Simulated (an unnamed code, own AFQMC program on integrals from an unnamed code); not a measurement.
# MgS2 (singlet): quantum Monte Carlo beside coupled cluster at distance Mg1–S2 = 2.272 Å, cc-pVDZ, part 2 of 2

unnamed code, Gaussian basis, and an in-house AFQMC program on its integrals; all values are calculated; cc-pVDZ, frozen cores. The steps go on from the part before.

## Step 12: Free-projection AFQMC, CISD trial on RHF

It reads the integrals that the CCSD(T) run on this determinant wrote.

Started as:

```console
> afqmc ham --method free --trial cisd --walkers 60 --time-step 0.03 --max-blocks 80 --target-error 0.00045 --factor-cut 1e-05 --seed 8338 --times 0,0.21,0.42,0.81,1.2,1.8,2.4,3 --taylor-order 8
```

The program printed:

```text
orbitals 39  electrons 7 7  factors 286 of 548
reference energy -994.57819366 Eh
CCSD correlation -0.37855846 Eh in 15 cycles, weight of the determinant in the CISD state 0.5922
repeat  energy at the last time / Eh  error
    10  -995.007241  0.007180
    20  -994.998400  0.005389
    30  -994.993883  0.003919
    40  -994.994950  0.003399
    50  -994.995033  0.003121
    60  -994.994686  0.002896
    70  -994.993927  0.002725
    80  -994.993595  0.002493
time / (1/Eh)  energy / Eh  error  mean overlap
  0.00  -994.956548  0.001191  1.6802
  0.21  -994.968642  0.001111  1.6809
  0.42  -994.976743  0.001101  1.6814
  0.81  -994.982713  0.001297  1.7219
  1.20  -994.989749  0.001648  1.7377
  1.80  -994.991703  0.001870  1.7927
  2.40  -994.994292  0.002106  1.8329
  3.00  -994.993595  0.002493  1.9125
energy -994.993595 +/- 0.002493 Eh
```

Energy -27075.1550 ± 0.0678 eV. The run doesn't count as converged. Caveats: remainder of the start not in the error; error above the target; other roots.

## Step 13: Free-projection AFQMC, first-order trial on RHF (settings varied)

It reads the integrals that the CCSD(T) run on this determinant wrote.

Started as:

```console
> afqmc ham --method free --trial mp1 --walkers 20 --time-step 0.05 --max-blocks 30 --target-error 0.0009 --factor-cut 0.0001 --seed 5966 --times 0,2,5,8,12 --taylor-order 4
```

The program printed:

```text
orbitals 39  electrons 7 7  factors 233 of 548
reference energy -994.57819366 Eh
CCSD correlation -0.37855487 Eh in 15 cycles, weight of the determinant in the CISD state 0.5922
repeat  energy at the last time / Eh  error
    10  -994.884278  0.130197
    20  -994.964081  0.020762
    30  -994.957540  0.028174
time / (1/Eh)  energy / Eh  error  mean overlap
  0.00  -994.951798  0.003488  1.4373
  2.00  -994.985594  0.004776  1.4453
  5.00  -994.986488  0.008297  2.3933
  8.00  -994.998666  0.014372  2.4244
 12.00  -994.957540  0.028174  2.1101
energy -994.957540 +/- 0.028174 Eh
```

Energy -27074.1739 ± 0.7667 eV. The run doesn't count as converged. Caveats: remainder of the start not in the error; error above the target; other roots.

## Step 14: UHF

Contents of in.yaml:

```yaml
crystal:
  periodic: [false, false, false]
  atoms:
    - {symbol: Mg, position_ang: [0.000000, 0.000000, 0.000000]}
    - {symbol: S, position_ang: [0.000000, 0.000000, -2.272493]}
    - {symbol: S, position_ang: [0.000000, 0.000000, 2.272493]}
basis:
  gaussian: {orbitals: cc-pVDZ}
magnetization: {spin_polarized: true, initial_magnetization: 0}
hamiltonian: {xc: hf}
output: {orbitals: {seedname: orbitals}}
```

Started as:

```console
> dft run in.yaml --threads 1 --pin off --events-out ev --progress --plain --max-ram 1382MiB
```

The program printed, cut to the lines that bear on the results:

```text
Functional definition: HF
  name "HF"
  cite "Fock, Z. Phys. 61, 126 (1930) doi:10.1007/BF01340294"
  parent pbe
[...]
548 factors; integrals over basis functions are off by at most 5.7e-4 eV
[...]
mean field -27067.98554113 eV, -994.7301212971 hartree, gradient 3.9e-6 eV, S^2 1.015226; 9 other end points of the search recorded, 0 dependent functions left out
reference -27067.98554113 eV, -994.7301212971 hartree; 22, 22 occupied and 32, 32 virtual orbitals, 548 factors
Total energy: -27067.98554113 eV, -994.7301212971 hartree
```

It took 7 s on 1 thread of Arm Neoverse N1, shared host.

From the report: ⟨S²⟩ of the determinant 1.015 (pure singlet: 0.00). The determinant of HF (⟨S²⟩ 1.02) is far from a pure spin state, so its energy mixes those of several spin states; that is harmless only where they are near-degenerate.

## Step 15: CCSD(T) on UHF

Changes to in.yaml since step 14:

```diff
@@ -9,3 +9,2 @@
 magnetization: {spin_polarized: true, initial_magnetization: 0}
-hamiltonian: {xc: hf}
-output: {orbitals: {seedname: orbitals}}
+correlation: {method: ccsd_t, electrons: outside_noble_gas, hamiltonian_folder: ham}
```

Launched as before.

The program printed, cut to the lines that bear on the results:

```text
Functional definition: HF
  name "HF"
  cite "Fock, Z. Phys. 61, 126 (1930) doi:10.1007/BF01340294"
  parent pbe
[...]
548 factors; integrals over basis functions are off by at most 5.7e-4 eV
[...]
mean field -27067.98554113 eV, -994.7301212971 hartree, gradient 1.2e-6 eV, S^2 1.015226; 26 other end points of the search recorded, 0 dependent functions left out
determinant -27067.98554113 eV, -994.7301212971 hartree, with singles and doubles -27075.13325654 eV, -994.9927949935 hartree
determinant -27067.97075621 eV, -994.7295779612 hartree, with singles and doubles -27075.11577763 eV, -994.9921526552 hartree
determinant -27066.73916512 eV, -994.6843178233 hartree, with singles and doubles -27073.93152062 eV, -994.9486320130 hartree
determinant -27064.95518769 eV, -994.6187578619 hartree, with singles and doubles -27074.14710423 eV, -994.9565545645 hartree
[...]
determinant -27063.95466254 eV, -994.5819892412 hartree, with singles and doubles -27073.82423921 eV, -994.9446894937 hartree
determinant -27063.85137942 eV, -994.5781936564 hartree, with singles and doubles -27074.19445011 eV, -994.9582944933 hartree
determinant -27067.98554113 eV, -994.7301212971 hartree, with singles and doubles -27075.13358081 eV, -994.9928069101 hartree
determinant -27067.97075621 eV, -994.7295779612 hartree, with singles and doubles -27075.11604294 eV, -994.9921624052 hartree
15 core orbitals not correlated: weight in the atoms' cores, before any rotation towards them, 1.000 or more for the frozen orbitals, at most 0.000 for the correlated occupied ones
reference -27067.98554113 eV, -994.7301212971 hartree; 7, 7 occupied and 32, 32 virtual orbitals, 548 factors
second order -6.18148872 eV of doubles, -0.00000000 eV of singles
cycle   1  -7.14804649 eV  change   -6.8e-6 eV  update   5.0e-6
perturbative correction -0.15656351 eV, -0.0057536028 hartree
Total energy: -27075.29015113 eV, -994.9985607632 hartree
```

Wall time 36 s (1 thread of Arm Neoverse N1, shared host).

From the report: ⟨S²⟩ of the determinant 1.015 (pure singlet: 0.00); correlation -7.3046 eV; T1 0.013; largest double amplitude 0.03. The determinant of CCSD(T) (⟨S²⟩ 1.02) is far from a pure spin state, so its energy mixes those of several spin states; high orders of coupled cluster remove much of that, low ones don't.

This run also writes the integrals to the folder ham.

## Step 16: CCSDT(Q) on UHF

Changes to in.yaml since step 15:

```diff
@@ -9,2 +9,2 @@
 magnetization: {spin_polarized: true, initial_magnetization: 0}
-correlation: {method: ccsd_t, electrons: outside_noble_gas, hamiltonian_folder: ham}
+correlation: {method: ccsdt_q, electrons: outside_noble_gas}
```

Launched as before.

The program printed, cut to the lines that bear on the results:

```text
Functional definition: HF
  name "HF"
  cite "Fock, Z. Phys. 61, 126 (1930) doi:10.1007/BF01340294"
  parent pbe
[...]
1016 factors; integrals over basis functions are off by at most 1.4e-7 eV
[...]
mean field -27067.98563586 eV, -994.7301247782 hartree, gradient 1.3e-6 eV, S^2 1.015226; 26 other end points of the search recorded, 0 dependent functions left out
determinant -27067.98563586 eV, -994.7301247782 hartree, with singles and doubles -27075.13336755 eV, -994.9927990728 hartree
determinant -27067.97085166 eV, -994.7295814690 hartree, with singles and doubles -27075.11588920 eV, -994.9921567554 hartree
determinant -27066.73926606 eV, -994.6843215327 hartree, with singles and doubles -27073.93163877 eV, -994.9486363546 hartree
determinant -27064.95529879 eV, -994.6187619448 hartree, with singles and doubles -27074.14720954 eV, -994.9565584347 hartree
[...]
determinant -27063.85147747 eV, -994.5781972597 hartree, with singles and doubles -27074.19456269 eV, -994.9582986305 hartree
determinant -27067.98563586 eV, -994.7301247782 hartree, with singles and doubles -27075.13369223 eV, -994.9928110048 hartree
determinant -27067.97085166 eV, -994.7295814690 hartree, with singles and doubles -27075.11615443 eV, -994.9921665025 hartree
15 core orbitals not correlated: weight in the atoms' cores, before any rotation towards them, 1.000 or more for the frozen orbitals, at most 0.000 for the correlated occupied ones
reference -27067.98563586 eV, -994.7301247782 hartree; 7, 7 occupied and 32, 32 virtual orbitals, 1016 factors
second order -6.18151203 eV of doubles, -0.00000000 eV of singles
cycle   1  -6.91067790 eV  change   -7.3e-1 eV  update   7.3e-2
[...]
cycle  57  -7.33310520 eV  change   -4.5e-7 eV  update   1.4e-6
perturbative correction -0.01489912 eV, -0.0005475324 hartree
Total energy: -27075.33364017 eV, -995.0001589561 hartree
```

Run time: 2.9 min. Hardware: 1 thread of Arm Neoverse N1, shared host; peak memory 0.53 GiB.

From the report: ⟨S²⟩ of the determinant 1.015 (pure singlet: 0.00); correlation -7.3480 eV; T1 0.014; largest double amplitude 0.04. The determinant of CCSDT(Q) (⟨S²⟩ 1.02) is far from a pure spin state, so its energy mixes those of several spin states; high orders of coupled cluster remove much of that, low ones don't.

## Step 17: Phaseless AFQMC, CISD trial on UHF

It reads the integrals that the CCSD(T) run on this determinant wrote.

Started as:

```console
> afqmc ham --method phaseless --trial cisd --walkers 60 --populations 1 --least-time 40 --time-step 0.005 --steps-per-block 50 --equilibration-blocks 28 --max-blocks 300 --target-error 0.00045 --factor-cut 1e-05 --start spin_pure --seed 2019 --release-times 0.24,0.51,0.99,1.62,2.4 --release-step 0.03 --release-every 4 --taylor-order 6
```

The program printed:

```text
orbitals 39  electrons 7 7  factors 286 of 548
reference energy -994.73012130 Eh
CCSD correlation -0.26268577 Eh in 15 cycles, weight of the determinant in the CISD state 0.8694
energy of the start -994.992456 Eh
 block  time / (1/Eh)  mean weight  energy / Eh
     1     0.250  0.9994  -994.986688
     2     0.500  1.0018  -994.987944
     3     0.750  0.9994  -994.989898
     4     1.000  0.9994  -994.993546
     5     1.250  0.9999  -994.996580
     6     1.500  0.9999  -994.997892
     7     1.750  1.0005  -994.996507
     8     2.000  1.0010  -994.997197
     9     2.250  0.9999  -994.995080
    10     2.500  1.0000  -994.996310
    13     3.250  0.9991  -995.000086
    17     4.250  1.0000  -994.995900
    21     5.250  0.9982  -994.995561
    25     6.250  1.0009  -994.997352
    29     7.250  0.9989  -994.996892
    33     8.250  1.0006  -995.002246
    37     9.250  0.9997  -995.001989
    41    10.250  1.0012  -994.999390
    45    11.250  1.0005  -994.994921
    49    12.250  0.9995  -994.996354
    53    13.250  0.9998  -994.996103
    57    14.250  1.0013  -994.995163
    61    15.250  1.0018  -995.002885
    65    16.250  0.9988  -994.996870
    69    17.250  1.0004  -994.995054
    73    18.250  1.0003  -994.998539
    77    19.250  1.0028  -995.001093
    81    20.250  1.0012  -994.996954
    85    21.250  0.9985  -995.004752
    89    22.250  1.0019  -994.998568
    93    23.250  1.0013  -995.005374
    97    24.250  1.0026  -994.992844
   101    25.250  1.0010  -994.994762
   105    26.250  1.0018  -994.995888
   109    27.250  1.0003  -994.998170
   113    28.250  0.9972  -994.993654
   117    29.250  1.0002  -995.004163
   121    30.250  1.0002  -994.995288
   125    31.250  0.9990  -994.996612
   129    32.250  1.0002  -994.996627
   133    33.250  0.9997  -994.996724
   137    34.250  1.0000  -994.998977
   141    35.250  1.0020  -994.998742
   145    36.250  0.9995  -995.000300
   149    37.250  1.0013  -994.993130
   153    38.250  1.0041  -994.995168
   157    39.250  1.0001  -994.995306
   161    40.250  1.0019  -995.004477
   165    41.250  1.0010  -994.997625
   169    42.250  0.9987  -994.994030
   173    43.250  1.0013  -995.000929
   177    44.250  1.0010  -995.002762
   181    45.250  1.0002  -994.997569
   185    46.250  0.9983  -994.995487
blocks merged  error / Eh  count
     1  0.000282  160
     2  0.000344  80
     4  0.000378  40
     8  0.000356  20
    16  0.000403  10
released: time / (1/Eh)  energy / Eh  error  mean overlap
  0.24  -994.999662  0.000558  0.9983
  0.51  -994.999575  0.000485  1.0021
  0.99  -995.000046  0.000458  0.9856
  1.62  -994.999990  0.000623  0.9753
  2.40  -994.999840  0.001155  0.9783
energy -994.998664 +/- 0.000378 Eh
```

Energy -27075.2930 ± 0.0103 eV. Caveats: constraint bias not in the error.

## Step 18: Phaseless AFQMC, single-determinant trial on UHF

It reads the integrals that the CCSD(T) run on this determinant wrote.

Started as:

```console
> afqmc ham --method phaseless --trial hf --walkers 120 --populations 1 --least-time 40 --time-step 0.005 --steps-per-block 20 --equilibration-blocks 112 --max-blocks 600 --target-error 0.00135 --factor-cut 1e-05 --start spin_pure --seed 640 --taylor-order 6
```

The program printed:

```text
orbitals 39  electrons 7 7  factors 286 of 548
reference energy -994.73012130 Eh
CCSD correlation -0.26268577 Eh in 15 cycles, weight of the determinant in the CISD state 0.8694
energy of the start -994.730243 Eh
 block  time / (1/Eh)  mean weight  energy / Eh
     1     0.100  1.0017  -994.776531
     2     0.200  1.0007  -994.817295
     3     0.300  1.0015  -994.846914
     4     0.400  1.0008  -994.872208
     5     0.500  1.0009  -994.897430
     6     0.600  1.0024  -994.899263
     7     0.700  1.0024  -994.910571
     8     0.800  0.9990  -994.931107
     9     0.900  1.0020  -994.938449
    10     1.000  1.0003  -994.950251
    18     1.800  0.9997  -994.973479
    35     3.500  0.9987  -995.005591
    52     5.200  1.0001  -995.001436
    69     6.900  1.0007  -994.988548
    86     8.600  0.9983  -995.018741
   103    10.300  1.0015  -994.970184
   120    12.000  0.9990  -995.019140
   137    13.700  0.9987  -994.955583
   154    15.400  1.0011  -994.987935
   171    17.100  0.9992  -995.007087
   188    18.800  0.9999  -994.999239
   205    20.500  1.0021  -994.998139
   222    22.200  0.9985  -995.008631
   239    23.900  0.9994  -995.028518
   256    25.600  1.0007  -995.022043
   273    27.300  0.9984  -994.997902
   290    29.000  0.9997  -994.980598
   307    30.700  0.9991  -995.025859
   324    32.400  1.0023  -995.009709
   341    34.100  0.9995  -994.991713
   358    35.800  0.9995  -995.008634
   375    37.500  1.0022  -994.976501
   392    39.200  1.0019  -994.991613
   409    40.900  1.0006  -994.974930
   426    42.600  1.0003  -994.999278
   443    44.300  1.0001  -994.978509
   460    46.000  1.0016  -994.990986
   477    47.700  0.9978  -994.978774
   494    49.400  1.0002  -995.006099
   511    51.100  0.9999  -995.005296
   528    52.800  1.0002  -995.015225
   545    54.500  1.0013  -994.980761
   562    56.200  0.9996  -995.017581
   579    57.900  1.0003  -994.972945
   596    59.600  1.0015  -994.980219
   613    61.300  1.0001  -995.020531
   630    63.000  0.9916  -994.998003
   647    64.700  1.0011  -995.020988
   664    66.400  0.9989  -995.011720
   681    68.100  0.9990  -995.013828
   698    69.800  1.0003  -994.972043
blocks merged  error / Eh  count
     1  0.000660  600
     2  0.000873  300
     4  0.001148  150
     8  0.001395  75
    16  0.001713  37
    32  0.001846  18
    64  0.001682  9
energy -994.996786 +/- 0.001846 Eh
```

Energy -27075.2418 ± 0.0502 eV. Caveats: constraint bias not in the error.

## Step 19: Free-projection AFQMC, CISD trial on UHF

It reads the integrals that the CCSD(T) run on this determinant wrote.

Started as:

```console
> afqmc ham --method free --trial cisd --walkers 60 --time-step 0.03 --max-blocks 80 --target-error 0.00045 --factor-cut 1e-05 --seed 8338 --times 0,0.21,0.42,0.81,1.2,1.8,2.4,3 --taylor-order 8
```

The program printed:

```text
orbitals 39  electrons 7 7  factors 286 of 548
reference energy -994.73012130 Eh
CCSD correlation -0.26268577 Eh in 15 cycles, weight of the determinant in the CISD state 0.8694
repeat  energy at the last time / Eh  error
    10  -995.000129  0.001085
    20  -994.999954  0.000672
    30  -995.000015  0.000604
    40  -994.999991  0.000518
    50  -995.000303  0.000595
    60  -995.000366  0.000523
    70  -995.000089  0.000480
    80  -995.000316  0.000477
time / (1/Eh)  energy / Eh  error  mean overlap
  0.00  -994.992873  0.000184  1.1505
  0.21  -994.995495  0.000187  1.1538
  0.42  -994.997058  0.000173  1.1551
  0.81  -994.998418  0.000273  1.1732
  1.20  -994.999023  0.000286  1.1736
  1.80  -994.999912  0.000337  1.1786
  2.40  -995.000287  0.000410  1.1839
  3.00  -995.000316  0.000477  1.1678
energy -995.000316 +/- 0.000477 Eh
```

Energy -27075.3379 ± 0.0130 eV. Caveats: remainder of the start not in the error; start is not spin pure.

## Step 20: Free-projection AFQMC, first-order trial on UHF (settings varied)

It reads the integrals that the CCSD(T) run on this determinant wrote.

Started as:

```console
> afqmc ham --method free --trial mp1 --walkers 20 --time-step 0.05 --max-blocks 30 --target-error 0.0009 --factor-cut 0.0001 --seed 5966 --times 0,2,5,8,12 --taylor-order 4
```

The program printed:

```text
orbitals 39  electrons 7 7  factors 233 of 548
reference energy -994.73012130 Eh
CCSD correlation -0.26268422 Eh in 15 cycles, weight of the determinant in the CISD state 0.8694
repeat  energy at the last time / Eh  error
    10  -995.041924  0.051505
    20  -995.058252  0.022500
    30  -995.022980  0.037243
time / (1/Eh)  energy / Eh  error  mean overlap
  0.00  -994.992055  0.000885  1.1210
  2.00  -994.998818  0.001611  1.1645
  5.00  -995.001567  0.003717  1.0275
  8.00  -994.993234  0.004904  1.1773
 12.00  -995.022980  0.037243  0.5945
energy -995.022980 +/- 0.037243 Eh
```

Energy -27075.9546 ± 1.0134 eV. The run doesn't count as converged. Caveats: remainder of the start not in the error; start is not spin pure; phase noise grows fast; error above the target.

## Step 21: AFQMC on the ladder

On the RHF determinant, counted from CCSDT(Q) (a yardstick, not exact):

| level | energy (eV) | from CCSDT(Q) (kcal/mol) | statistical error (kcal/mol) |
| --- | --- | --- | --- |
| HF | -27063.8514 | +265.69 |  |
| MP2 | -27073.5919 | +41.07 |  |
| CCSD | -27074.1525 | +28.14 |  |
| CCSD(T) | -27075.5257 | -3.52 |  |
| CCSDT(Q) | -27075.3730 | 0.00 |  |
| Phaseless AFQMC, CISD trial, step 0.005, 60 walkers | -27074.9487 | +9.78 | 0.80 |

On the UHF determinant, counted from CCSDT(Q) (a yardstick, not exact):

| level | energy (eV) | from CCSDT(Q) (kcal/mol) | statistical error (kcal/mol) |
| --- | --- | --- | --- |
| HF | -27067.9855 | +169.45 |  |
| MP2 | -27074.1670 | +26.90 |  |
| CCSD | -27075.1336 | +4.61 |  |
| CCSD(T) | -27075.2902 | +1.00 |  |
| CCSDT(Q) | -27075.3336 | 0.00 |  |
| Phaseless AFQMC, CISD trial, step 0.005, 60 walkers | -27075.2930 | +0.94 | 0.24 |
| Phaseless AFQMC, single-determinant trial, step 0.005, 120 walkers | -27075.2418 | +2.12 | 1.16 |
| Free-projection AFQMC, CISD trial, step 0.03, 60 walkers | -27075.3379 | -0.10 | 0.30 |

The functionals' totals stand on their own zeros and serve differences with other points: PBE -27102.319 eV; r2SCAN -27113.019 eV; PBE0 -27104.770 eV; B3LYP -27116.677 eV; wB97M-V -27113.832 eV; B2PLYP -27104.648 eV.

## Step 22: Outcome

What follows sums up all 2 parts.

| quantity | value |
| --- | --- |
| CCSD(T) on RHF from CCSDT(Q) | -3.52 kcal/mol |
| Phaseless AFQMC, CISD trial on RHF from CCSDT(Q) | +9.78 ± 0.80 kcal/mol |
| CCSD(T) on UHF from CCSDT(Q) | +1.00 kcal/mol |
| Phaseless AFQMC, CISD trial on UHF from CCSDT(Q) | +0.94 ± 0.24 kcal/mol |
| Phaseless AFQMC, single-determinant trial on UHF from CCSDT(Q) | +2.12 ± 1.16 kcal/mol |
| Free-projection AFQMC, CISD trial on UHF from CCSDT(Q) | -0.10 ± 0.30 kcal/mol |

What this shows: On RHF the phaseless walk with the CISD trial lies +9.78 kcal/mol from CCSDT(Q), 12 times its error bar. On UHF the phaseless walk with the CISD trial lies +0.94 kcal/mol from CCSDT(Q), 4 times its error bar. Free projection has no constraint; at the last time it gives -0.10 ± 0.30 kcal/mol, and from a start that isn't spin pure other spins can mix in. Error bars are statistical and leave out the constraint, the time step and what remains of the start.
